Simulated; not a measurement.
We consider chalcopyrite CdSiAs2 (cell taken from a computed entry), described by r²SCAN+SOC (plane waves, PAW).

Numerical settings: plane-wave cutoff 560 eV, 8×8×8 k mesh, Fermi–Dirac smearing 0.01 eV, PAW data made under PBE.

Cell (relaxed with PBEsol):

```
CdAs2Si
1.0
   -2.93818     2.93818     5.47961
    2.93818    -2.93818     5.47961
    2.93818     2.93818    -5.47961
Cd Si As
2 2 4
Cartesian
  0.00000   2.93818   2.73980
  0.00000   0.00000   0.00000
  2.93818   0.00000   2.73980
  0.00000   0.00000   5.47961
  1.46909   4.18845  -1.36990
  1.25027   1.46909   6.84951
  1.46909  -1.25027   4.10971
  1.68791   1.46909   1.36990
```

Question: Give the computed band gap.

Answer: 
band gap: 1.11 eV

Measured, for comparison: band gap 1.55 eV (temperature not stated, not corrected to a static lattice, direct, our sources range from 1.55 to 1.60; as tabulated in Rashkeev et al. (1999), arXiv:cond-mat/9809378). Computed (rounded) less measured: band gap -0.44 eV (-0.44 eV to -0.49 eV over the range).

Note: cell and atoms aren't relaxed at this level (largest force component 0.17 eV/Å, pressure 0.8 GPa).

Computed values are for the static lattice.

It cost roughly 40 core-minutes of CPU time.
